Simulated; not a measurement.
**AlH₂+ (triplet): the correlation ladder at distance Al1–H2 = 1.887 Å, cc-pVTZ**

How much of the correlation energy of AlH₂+ (triplet) does each wave-function method recover here?

Program: an electronic-structure code, Gaussian basis. Level of theory: cc-pVTZ, core rule «outside noble gas», up to 5 orbitals frozen. These are calculated values, not measurements.

To be run: UHF; CCSD(T) on ROHF; CCSD(T) on UHF; BCCD(T) on ROHF; CISD; CCSDT(Q) on ROHF; CCSDT(Q) on UHF; CASSCF and MRCISD+Q, 4 electrons in 4 orbitals; CASSCF and NEVPT2, 4 electrons in 4 orbitals; CASSCF and MRCISD+Q, 4 electrons in 6 orbitals; CASSCF and NEVPT2, 4 electrons in 6 orbitals; Full CI.

19 further runs of the same task are left out: 4 for a known fault of the program, 9 that didn't finish, 6 set aside as unsound or not needed.

## Step 1: What is computed

The geometry derives from a PBE0/def2-TZVP stationary point (not a proven minimum). One bond is set to the value named and the two fragments are kept rigid.

3 atoms, charge 1, spin multiplicity 3.

Atoms are counted from 1 here; the program's logs count them from 0.

Bond lengths: Al1–H2 1.887 Å, Al1–H3 1.722 Å. Angles: H2–Al1–H3 63.0°.

In the tables R marks a restricted open-shell determinant and U an unrestricted one; 'pair' is the active space of 4 electrons in 4 orbitals; 'valence' is the active space of 4 electrons in 6 orbitals; energies count from the table's Hartree-Fock row.

## Step 2: UHF

File in.yaml:

```yaml
crystal:
  periodic: [false, false, false]
  atoms:
    - {symbol: Al, position_ang: [0.000000, -0.002992, -0.106980]}
    - {symbol: H, position_ang: [0.000000, 0.982664, 1.502135]}
    - {symbol: H, position_ang: [0.000000, -0.902571, 1.361611]}
basis:
  gaussian: {orbitals: cc-pVTZ}
total_charge: 1
magnetization: {spin_polarized: true, initial_magnetization: 2}
hamiltonian: {xc: hf}
output: {orbitals: {seedname: orbitals}}
```

Run with:

```bash
dft run in.yaml --threads 1 --pin off --events-out ev --progress --plain --max-ram 2393MiB
```

What it wrote:

```text
Functional definition: HF
  name "HF"
  cite "Fock, Z. Phys. 61, 126 (1930) doi:10.1007/BF01340294"
  parent pbe
  exchange = exact_x
  correlation = 0
462 factors; their error is unknown
mean field evaluation 1: about -6603.3058 eV, gradient 6.5e0 eV
mean field evaluation 2: about -6603.8603 eV, gradient 2.5e0 eV
mean field evaluation 4: about -6604.0033 eV, gradient 2.6e-1 eV
mean field evaluation 8: about -6604.0057 eV, gradient 6.8e-2 eV
mean field -6604.09991220 eV, -242.6961953536 hartree, gradient 2.0e-5 eV, S^2 2.043249; 0 other end points of the search recorded, 0 dependent functions left out
reference -6604.09991220 eV, -242.6961953536 hartree; 8, 6 occupied and 54, 56 virtual orbitals, 462 factors
Total energy: -6604.09991220 eV, -242.6961953536 hartree
```

It took 0.3 s on 1 thread of Intel Xeon Platinum 8259CL at 2.50GHz, shared host.

From the report: ⟨S²⟩ of the determinant 2.043 (pure triplet: 2.00).

## Step 3: CCSD(T) on ROHF

Edit in.yaml of step 2 so:

```diff
@@ -9,4 +9,3 @@
 total_charge: 1
-magnetization: {spin_polarized: true, initial_magnetization: 2}
-hamiltonian: {xc: hf}
-output: {orbitals: {seedname: orbitals}}
+magnetization: {spin_polarized: false, initial_magnetization: 2}
+correlation: {method: ccsd_t, electrons: outside_noble_gas}
```

The command is unchanged.

What it wrote (excerpt; [...] marks lines left out):

```text
Functional definition: HF
  name "HF"
  cite "Fock, Z. Phys. 61, 126 (1930) doi:10.1007/BF01340294"
  parent pbe
[...]
367 factors; integrals over basis functions are off by at most 9.2e-4 eV
[...]
mean field -6603.82026463 eV, -242.6859184950 hartree, gradient 1.0e-6 eV, S^2 2.000000; 0 other end points of the search recorded, 0 dependent functions left out
[...]
5 core orbitals not correlated: weight in the atoms' cores, before any rotation towards them, 1.000 or more for the frozen orbitals, at most 0.000 for the correlated occupied ones
reference -6603.82026463 eV, -242.6859184950 hartree; 3, 1 occupied and 54, 56 virtual orbitals, 367 factors
second order -1.23424614 eV of doubles, -0.13131706 eV of singles
cycle   1  -1.62541771 eV  change   -2.6e-1 eV  update   5.6e-2
[...]
cycle  12  -1.82256563 eV  change    1.6e-6 eV  update   1.9e-6
perturbative correction -0.04255462 eV, -0.0015638536 hartree
Total energy: -6605.68538488 eV, -242.7544604000 hartree
```

Wall time 1.5 s (1 thread of Intel Xeon Platinum 8259CL at 2.50GHz, shared host).

From the report: correlation -1.8651 eV; T1 0.053; largest double amplitude 0.08.

## Step 4: CCSD(T) on UHF

Edit in.yaml of step 3 so:

```diff
@@ -9,3 +9,3 @@
 total_charge: 1
-magnetization: {spin_polarized: false, initial_magnetization: 2}
+magnetization: {spin_polarized: true, initial_magnetization: 2}
 correlation: {method: ccsd_t, electrons: outside_noble_gas}
```

Launched as before.

What it wrote (excerpt; [...] marks lines left out):

```text
Functional definition: HF
  name "HF"
  cite "Fock, Z. Phys. 61, 126 (1930) doi:10.1007/BF01340294"
  parent pbe
[...]
367 factors; integrals over basis functions are off by at most 9.2e-4 eV
[...]
mean field -6604.10007811 eV, -242.6962014509 hartree, gradient 2.3e-6 eV, S^2 2.043249; 0 other end points of the search recorded, 0 dependent functions left out
5 core orbitals not correlated: weight in the atoms' cores, before any rotation towards them, 1.000 or more for the frozen orbitals, at most 0.000 for the correlated occupied ones
reference -6604.10007811 eV, -242.6962014509 hartree; 3, 1 occupied and 54, 56 virtual orbitals, 367 factors
second order -1.10010837 eV of doubles, -0.00000000 eV of singles
cycle   1  -1.34806740 eV  change   -2.5e-1 eV  update   5.5e-2
[...]
cycle  11  -1.55373327 eV  change   -2.9e-6 eV  update   4.2e-6
perturbative correction -0.03329864 eV, -0.0012237026 hartree
Total energy: -6605.68711002 eV, -242.7545237978 hartree
```

It took 1.3 s on 1 thread of Intel Xeon Platinum 8259CL at 2.50GHz, shared host.

From the report: ⟨S²⟩ of the determinant 2.043 (pure triplet: 2.00); correlation -1.5870 eV; T1 0.029; largest double amplitude 0.08.

## Step 5: BCCD(T) on ROHF

Edit in.yaml of step 4 so:

```diff
@@ -9,3 +9,3 @@
 total_charge: 1
-magnetization: {spin_polarized: true, initial_magnetization: 2}
-correlation: {method: ccsd_t, electrons: outside_noble_gas}
+magnetization: {spin_polarized: false, initial_magnetization: 2}
+correlation: {method: bccd_t, electrons: outside_noble_gas}
```

The command is unchanged.

What it wrote (excerpt; [...] marks lines left out):

```text
Functional definition: HF
  name "HF"
  cite "Fock, Z. Phys. 61, 126 (1930) doi:10.1007/BF01340294"
  parent pbe
[...]
367 factors; integrals over basis functions are off by at most 9.2e-4 eV
[...]
mean field -6603.82026463 eV, -242.6859184950 hartree, gradient 1.0e-6 eV, S^2 2.000000; 0 other end points of the search recorded, 0 dependent functions left out
[...]
5 core orbitals not correlated: weight in the atoms' cores, before any rotation towards them, 1.000 or more for the frozen orbitals, at most 0.000 for the correlated occupied ones
reference -6603.82026463 eV, -242.6859184950 hartree; 3, 1 occupied and 54, 56 virtual orbitals, 367 factors
second order -1.23424614 eV of doubles, -0.13131706 eV of singles
cycle   1  -1.65249143 eV  change   -2.8e-1 eV  update   5.7e-2
[...]
cycle  12  -1.82719928 eV  change   -1.9e-6 eV  update   3.2e-6
perturbative correction -0.03790870 eV, -0.0013931189 hartree
Total energy: -6605.68537261 eV, -242.7544599490 hartree
```

Wall time 1.9 s (1 thread of Intel Xeon Platinum 8259CL at 2.50GHz, shared host).

From the report: correlation -1.8651 eV; largest double amplitude 0.08.

## Step 6: CISD

Edit in.yaml of step 5 so:

```diff
@@ -10,2 +10,2 @@
 magnetization: {spin_polarized: false, initial_magnetization: 2}
-correlation: {method: bccd_t, electrons: outside_noble_gas}
+correlation: {active_space: {ras: {orbitals: [1, 2, 54], electrons: 4, max_holes: 2, max_particles: 2}, fixed_orbitals: true}}
```

Same command.

What it wrote:

```text
Functional definition: HF
  name "HF"
  cite "Fock, Z. Phys. 61, 126 (1930) doi:10.1007/BF01340294"
  parent pbe
  exchange = exact_x
  correlation = 0
367 factors; integrals over basis functions are off by at most 9.2e-4 eV
mean field evaluation 1: about -6603.3763 eV, gradient 5.5e0 eV
mean field evaluation 2: about -6603.3788 eV, gradient 5.5e0 eV
mean field evaluation 4: about -6603.7794 eV, gradient 7.6e-1 eV
mean field evaluation 8: about -6603.8187 eV, gradient 1.5e-1 eV
mean field evaluation 16: about -6603.8203 eV, gradient 1.0e-6 eV
mean field -6603.82026463 eV, -242.6859184950 hartree, gradient 1.0e-6 eV, S^2 2.000000; 0 other end points of the search recorded, 0 dependent functions left out
reference -6603.82026463 eV, -242.6859184950 hartree; 8, 6 occupied and 54, 56 virtual orbitals, 367 factors
state -6605.65079320 eV, -242.7531891794 hartree
Total energy: -6605.65079320 eV, -242.7531891794 hartree
```

It took 1.3 s on 1 thread of Intel Xeon Platinum 8259CL at 2.50GHz, shared host.

From the report: 19,935 determinants.

## Step 7: CCSDT(Q) on ROHF

Edit in.yaml of step 6 so:

```diff
@@ -10,2 +10,2 @@
 magnetization: {spin_polarized: false, initial_magnetization: 2}
-correlation: {active_space: {ras: {orbitals: [1, 2, 54], electrons: 4, max_holes: 2, max_particles: 2}, fixed_orbitals: true}}
+correlation: {method: ccsdt_q, electrons: outside_noble_gas}
```

Launched as before.

What it wrote (excerpt; [...] marks lines left out):

```text
Functional definition: HF
  name "HF"
  cite "Fock, Z. Phys. 61, 126 (1930) doi:10.1007/BF01340294"
  parent pbe
[...]
749 factors; integrals over basis functions are off by at most 1.9e-7 eV
[...]
mean field -6603.82027047 eV, -242.6859187098 hartree, gradient 1.1e-6 eV, S^2 2.000000; 0 other end points of the search recorded, 0 dependent functions left out
[...]
5 core orbitals not correlated: weight in the atoms' cores, before any rotation towards them, 1.000 or more for the frozen orbitals, at most 0.000 for the correlated occupied ones
reference -6603.82027047 eV, -242.6859187098 hartree; 3, 1 occupied and 54, 56 virtual orbitals, 749 factors
second order -1.23424951 eV of doubles, -0.13131722 eV of singles
cycle   1  -1.62540631 eV  change   -2.6e-1 eV  update   5.8e-2
[...]
cycle  15  -1.87886990 eV  change   -2.3e-7 eV  update   1.5e-7
perturbative correction -0.00049775 eV, -0.0000182919 hartree
Total energy: -6605.69963812 eV, -242.7549841970 hartree
```

Run time: 15 s. Hardware: 1 thread of Intel Xeon Platinum 8259CL at 2.50GHz, shared host; peak memory 0.35 GiB.

From the report: correlation -1.8794 eV; T1 0.054; largest double amplitude 0.08.

## Step 8: CCSDT(Q) on UHF

Edit in.yaml of step 7 so:

```diff
@@ -9,3 +9,3 @@
 total_charge: 1
-magnetization: {spin_polarized: false, initial_magnetization: 2}
+magnetization: {spin_polarized: true, initial_magnetization: 2}
 correlation: {method: ccsdt_q, electrons: outside_noble_gas}
```

Same command.

What it wrote (excerpt; [...] marks lines left out):

```text
Functional definition: HF
  name "HF"
  cite "Fock, Z. Phys. 61, 126 (1930) doi:10.1007/BF01340294"
  parent pbe
[...]
749 factors; integrals over basis functions are off by at most 1.9e-7 eV
[...]
mean field -6604.10008433 eV, -242.6962016792 hartree, gradient 2.1e-6 eV, S^2 2.043249; 0 other end points of the search recorded, 0 dependent functions left out
5 core orbitals not correlated: weight in the atoms' cores, before any rotation towards them, 1.000 or more for the frozen orbitals, at most 0.000 for the correlated occupied ones
reference -6604.10008433 eV, -242.6962016792 hartree; 3, 1 occupied and 54, 56 virtual orbitals, 749 factors
second order -1.10011066 eV of doubles, -0.00000000 eV of singles
cycle   1  -1.34805623 eV  change   -2.5e-1 eV  update   5.6e-2
[...]
cycle  14  -1.60061731 eV  change   -4.1e-7 eV  update   4.6e-7
perturbative correction -0.00041473 eV, -0.0000152412 hartree
Total energy: -6605.70111637 eV, -242.7550385216 hartree
```

It took 14 s on 1 thread of Intel Xeon Platinum 8259CL at 2.50GHz, shared host; peak memory 0.34 GiB.

From the report: ⟨S²⟩ of the determinant 2.043 (pure triplet: 2.00); correlation -1.6010 eV; T1 0.030; largest double amplitude 0.09.

## Step 9: CASSCF and MRCISD+Q, 4 electrons in 4 orbitals

Edit in.yaml of step 8 so:

```diff
@@ -9,3 +9,3 @@
 total_charge: 1
-magnetization: {spin_polarized: true, initial_magnetization: 2}
-correlation: {method: ccsdt_q, electrons: outside_noble_gas}
+magnetization: {spin_polarized: false, initial_magnetization: 2}
+correlation: {method: fic_mrcisd_q, electrons: outside_noble_gas, active_space: {window: {electrons: 4, orbitals: 4}}}
```

Launched as before.

What it wrote (excerpt; [...] marks lines left out):

```text
Functional definition: HF
  name "HF"
  cite "Fock, Z. Phys. 61, 126 (1930) doi:10.1007/BF01340294"
  parent pbe
[...]
367 factors; integrals over basis functions are off by at most 9.2e-4 eV
[...]
mean field -6603.82026463 eV, -242.6859184950 hartree, gradient 1.0e-6 eV, S^2 2.000000; 0 other end points of the search recorded, 0 dependent functions left out
reference -6603.82026463 eV, -242.6859184950 hartree; 8, 6 occupied and 54, 56 virtual orbitals, 367 factors
state -6604.39794640 eV, -242.7071479084 hartree
contracted CI cycle   1: correlation 0.00000000 eV, 0.0000000000 hartree, residual 7.79e0 eV
contracted CI cycle   2: correlation -1.12813132 eV, -0.0414580612 hartree, residual 2.44e0 eV
contracted CI cycle   3: correlation -1.22063107 eV, -0.0448573645 hartree, residual 7.20e-1 eV
contracted CI cycle   4: correlation -1.23051330 eV, -0.0452205299 hartree, residual 2.69e-1 eV
contracted CI cycle   5: correlation -1.23161974 eV, -0.0452611906 hartree, residual 8.22e-2 eV
contracted CI cycle   6: correlation -1.23172926 eV, -0.0452652153 hartree, residual 2.74e-2 eV
contracted CI cycle   7: correlation -1.23174125 eV, -0.0452656561 hartree, residual 8.96e-3 eV
contracted CI cycle   8: correlation -1.23174272 eV, -0.0452657102 hartree, residual 3.03e-3 eV
contracted CI cycle   9: correlation -1.23174288 eV, -0.0452657158 hartree, residual 1.04e-3 eV
contracted CI cycle  10: correlation -1.23174289 eV, -0.0452657164 hartree, residual 3.23e-4 eV
state -6604.39794640 eV, -242.7071479084 hartree; corrected -6605.68897650 eV, -242.7545923896 hartree
Total energy: -6605.68897650 eV, -242.7545923896 hartree
```

It took 1.8 s on 1 thread of Intel Xeon Platinum 8259CL at 2.50GHz, shared host.

From the report: 36 determinants; active occupations 1.97, 1.00, 1.00, 0.03.

(Part 1 of 2 ends here.)
